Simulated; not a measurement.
# Li₂ (singlet): correlated methods under varied settings

What do other methods and options give for Li₂ (singlet) at this geometry, and how long do they take?

Computed with an electronic-structure code, Gaussian basis. Level: the settings change from run to run.

21 further runs of the same task are left out: 7 for a known fault of the program, 5 that didn't finish, 9 set aside as unsound or not needed.

## Step 1: The geometry

The geometry is an MP2(full)/6-31G* stationary point (not a proven minimum).

2 atoms, charge 0, spin multiplicity 1.

Atoms are counted from 1 here; the program's logs count them from 0.

No contacts short enough for the rule that draws bonds.

## Step 2: CASCI(2,2)/cc-pVDZ

Contents of in.yaml:

```yaml
crystal:
  periodic: [false, false, false]
  atoms:
    - {symbol: Li, position_ang: [0.000000, 0.000000, 0.000000]}
    - {symbol: Li, position_ang: [0.000000, 0.000000, 2.773060]}
basis:
  gaussian: {orbitals: cc-pVDZ}
correlation: {active_space: {window: {electrons: 2, orbitals: 2}, fixed_orbitals: true}}
accuracy: high
scf: {lower_state_search: full}
output: {forces: true}
```

Run with:

```console
dft run in.yaml --threads 1 --pin off --events-out ev --progress --plain --max-ram 2393MiB
```

The log of the run:

```text
Functional definition: HF
  name "HF"
  cite "Fock, Z. Phys. 61, 126 (1930) doi:10.1007/BF01340294"
  parent pbe
  exchange = exact_x
  correlation = 0
539 factors; integrals over basis functions are off by at most 2.5e-9 eV
mean field evaluation 1: about -404.5912 eV, gradient 1.7e0 eV
mean field evaluation 2: about -404.5942 eV, gradient 1.6e0 eV
mean field evaluation 4: about -404.6331 eV, gradient 6.6e-2 eV
mean field evaluation 8: about -404.6330 eV, gradient 5.0e-9 eV
mean field -404.63299568 eV, -14.8699883211 hartree, gradient 3.8e-8 eV, S^2 0.000000; 0 other end points of the search recorded, 0 dependent functions left out
reference -404.63299568 eV, -14.8699883211 hartree; 3, 3 occupied and 25, 25 virtual orbitals, 539 factors
state -404.68556360 eV, -14.8719201566 hartree
the calculation of the forces begins
Total energy: -404.68556360 eV, -14.8719201566 hartree
Atom 0 at     0.000000     0.000000     0.000000 Å, force     0.000000    -0.000000    -0.112153 eV/Å
Atom 1 at     0.000000     0.000000     2.773060 Å, force    -0.000000    -0.000000     0.112153 eV/Å
Dipole moment:    -0.000000    -0.000000    -0.000000 e Å
```

It took 0.27 s on 1 thread of AMD EPYC 7R43, shared host.

From the report: 2 determinants; active occupations 1.98, 0.02.

## Step 3: MRCISD+Q(2,2)/def2-SVPD

Contents of in.yaml:

```yaml
crystal:
  periodic: [false, false, false]
  atoms:
    - {symbol: Li, position_ang: [0.000000, 0.000000, 0.000000]}
    - {symbol: Li, position_ang: [0.000000, 0.000000, 2.773060]}
basis:
  gaussian: {orbitals: def2-SVPD}
correlation: {method: fic_mrcisd_q, electrons: outside_noble_gas, active_space: {window: {electrons: 2, orbitals: 2}, states: [{multiplicity: 1, weights: [1, 1]}, {multiplicity: 3, weights: [1]}]}}
```

The command is unchanged.

The log of the run (excerpt; [...] marks lines left out):

```text
Functional definition: HF
  name "HF"
  cite "Fock, Z. Phys. 61, 126 (1930) doi:10.1007/BF01340294"
  parent pbe
[...]
538 factors; integrals over basis functions are off by at most 1.1e-7 eV
[...]
mean field -404.25713513 eV, -14.8561757006 hartree, gradient 4.4e-6 eV, S^2 0.000000; 0 other end points of the search recorded, 0 dependent functions left out; unrestricted orbitals would lower it
reference -404.25713513 eV, -14.8561757006 hartree; 3, 3 occupied and 21, 21 virtual orbitals, 538 factors
state -404.28755663 eV, -14.8572936700 hartree
state -402.57477272 eV, -14.7943500223 hartree
contracted CI cycle   1: correlation 0.00000000 eV, 0.0000000000 hartree, residual 2.32e0 eV
contracted CI cycle   2: correlation -0.54929138 eV, -0.0201860858 hartree, residual 9.58e-1 eV
contracted CI cycle   3: correlation -0.64019657 eV, -0.0235267901 hartree, residual 4.83e-1 eV
[...]
contracted CI cycle   3: correlation -0.25953508 eV, -0.0095377381 hartree, residual 2.50e-1 eV
contracted CI cycle   4: correlation -0.26779929 eV, -0.0098414425 hartree, residual 1.40e-1 eV
contracted CI cycle   5: correlation -0.26967353 eV, -0.0099103196 hartree, residual 5.01e-2 eV
contracted CI cycle   6: correlation -0.26996638 eV, -0.0099210814 hartree, residual 2.02e-2 eV
contracted CI cycle   7: correlation -0.27000480 eV, -0.0099224936 hartree, residual 7.31e-3 eV
contracted CI cycle   8: correlation -0.27000968 eV, -0.0099226726 hartree, residual 2.71e-3 eV
contracted CI cycle   9: correlation -0.27001034 eV, -0.0099226972 hartree, residual 8.13e-4 eV
contracted CI cycle  10: correlation -0.27001040 eV, -0.0099226992 hartree, residual 2.17e-4 eV
contracted CI cycle  11: correlation -0.27001040 eV, -0.0099226993 hartree, residual 6.25e-5 eV
state -403.55049203 eV, -14.8302070457 hartree; corrected -403.86482659 eV, -14.8417586279 hartree
Total energy: -404.13357480 eV, -14.8516349425 hartree
```

It took 0.36 s on 1 thread of AMD EPYC 7R43, shared host.

From the report: 4 determinants; active occupations (of the averaged states) 1.33, 0.67.

## Step 4: NEVPT2(2,5)/def2-SVP

Contents of in.yaml:

```yaml
crystal:
  periodic: [false, false, false]
  atoms:
    - {symbol: Li, position_ang: [0.000000, 0.000000, 0.000000]}
    - {symbol: Li, position_ang: [0.000000, 0.000000, 2.773060]}
basis:
  gaussian: {orbitals: def2-SVP}
correlation: {method: sc_nevpt2, electrons: outside_noble_gas, active_space: {window: {electrons: 2, orbitals: 5}, states: [{multiplicity: 1, weights: [0.5, 1]}]}}
output: {forces: true}
```

Launched as before.

The log of the run (excerpt; [...] marks lines left out):

```text
Functional definition: HF
  name "HF"
  cite "Fock, Z. Phys. 61, 126 (1930) doi:10.1007/BF01340294"
  parent pbe
[...]
404 factors; integrals over basis functions are off by at most 2.1e-7 eV
[...]
mean field -404.25372146 eV, -14.8560502508 hartree, gradient 6.0e-6 eV, S^2 0.000000; 0 other end points of the search recorded, 0 dependent functions left out; unrestricted orbitals would lower it
reference -404.25372146 eV, -14.8560502508 hartree; 3, 3 occupied and 15, 15 virtual orbitals, 404 factors
state -404.78852332 eV, -14.8757038567 hartree
state -403.12608990 eV, -14.8146105551 hartree
state -404.78852332 eV, -14.8757038567 hartree; corrected -404.84408268 eV, -14.8777456255 hartree
state -403.12608990 eV, -14.8146105551 hartree; corrected -403.21954921 eV, -14.8180451216 hartree
state -404.79063683 eV, -14.8757815267 hartree
state -403.11599705 eV, -14.8142396497 hartree
state -404.79063683 eV, -14.8757815267 hartree; corrected -404.88868007 eV, -14.8793845492 hartree
state -403.11599705 eV, -14.8142396497 hartree; corrected -403.22245261 eV, -14.8181518193 hartree
state -404.79063683 eV, -14.8757815267 hartree; corrected -404.88868007 eV, -14.8793845492 hartree
state -403.11599705 eV, -14.8142396497 hartree; corrected -403.22245261 eV, -14.8181518193 hartree
[...]
WARN: the results are in doubt because another end's mean lies 0.006 eV lower, and its corrected mean 0.017 eV higher
Total energy: -403.77786176 eV, -14.8385627293 hartree
Atom 0 at     0.000000     0.000000     0.000000 Å, force     0.000000     0.000000    -0.323725 eV/Å
Atom 1 at     0.000000     0.000000     2.773060 Å, force    -0.000000    -0.000000     0.323725 eV/Å
Dipole moment:     0.000000     0.000000     0.000000 e Å
In doubt: another end's mean lies 0.006 eV lower, and its corrected mean 0.017 eV higher
```

Run time: 0.78 s. Hardware: 1 thread of AMD EPYC 7R43, shared host.

From the report: 13 determinants; active occupations (of the averaged states) 1.22, 0.66, 0.07, 0.02, 0.02. Mind the lines of doubt at the end of the log.

## Step 5: CCSDT(Q) on RHF/6-31G*

Contents of in.yaml:

```yaml
crystal:
  periodic: [false, false, false]
  atoms:
    - {symbol: Li, position_ang: [0.000000, 0.000000, 0.000000]}
    - {symbol: Li, position_ang: [0.000000, 0.000000, 2.773060]}
basis:
  gaussian: {orbitals: "6-31G*", fitting: {mean_field: def2-universal-jkfit}}
magnetization: {spin_polarized: false}
correlation: {method: ccsdt_q, electrons: outside_noble_gas}
scf: {lower_state_search: off}
```

The command is unchanged.

The log of the run (excerpt; [...] marks lines left out):

```text
Functional definition: HF
  name "HF"
  cite "Fock, Z. Phys. 61, 126 (1930) doi:10.1007/BF01340294"
  parent pbe
[...]
102 factors; integrals over basis functions are off by at most 2.9e-1 eV
[...]
mean field -404.54887329 eV, -14.8668968802 hartree, gradient 7.2e-7 eV, S^2 0.000000; 0 other end points of the search recorded, 0 dependent functions left out
2 core orbitals not correlated: weight in the atoms' cores, before any rotation towards them, 1.000 or more for the frozen orbitals, at most 0.000 for the correlated occupied ones
reference -404.54887329 eV, -14.8668968802 hartree; 1, 1 occupied and 27, 27 virtual orbitals, 102 factors
second order -0.50431883 eV of doubles, -0.00000000 eV of singles
cycle   1  -0.66054381 eV  change   -1.6e-1 eV  update   7.1e-2
[...]
cycle  13  -0.80848107 eV  change    9.6e-8 eV  update   4.9e-8
perturbative correction 0.00000000 eV, 0.0000000000 hartree
Total energy: -405.35735435 eV, -14.8966080114 hartree
Checks for a lower state left out: stability, starts, cluster_reference, orbital_swaps, neighbouring_geometries, increment
```

Run time: 0.24 s. Hardware: 1 thread of AMD EPYC 7R43, shared host.

From the report: correlation -0.8085 eV; T1 0.009; largest double amplitude 0.14.

## Step 6: The runs in one table

Where basis and cores are those of an earlier FCI/cc-pVDZ run (-405.4660 eV), and the state is the same kind, the miss against it is given. † marks a result that the program doubts.

```csv
level,correlated,functions,energy (eV),from FCI (meV),time
"CASCI(2,2)/cc-pVDZ",,28,-404.6856,780.5,0.27 s
"MRCISD+Q(2,2)/def2-SVPD (mean of several states)",outside noble gas,24,-404.1336,,0.36 s
"NEVPT2(2,5)/def2-SVP (mean of several states) †",outside noble gas,18,-403.7779,,0.78 s
CCSDT(Q) on RHF/6-31G*,outside noble gas,30,-405.3574,,0.24 s
```

## Step 7: What came out

| quantity | value |
| --- | --- |
| runs | 4 |
| quickest | CCSDT(Q) on RHF/6-31G*, 0.24 s |
| slowest | NEVPT2(2,5)/def2-SVP (mean of several states) †, 0.78 s |

What this shows: Total energies in different bases, with other cores or another treatment of relativity can't be set against each other. NEVPT2(2,5)/def2-SVP (mean of several states) † took 3 times as long as CCSDT(Q) on RHF/6-31G*; the jobs differ in more than the method. Hartree-Fock, CASSCF and CASCI lack dynamic correlation by design.
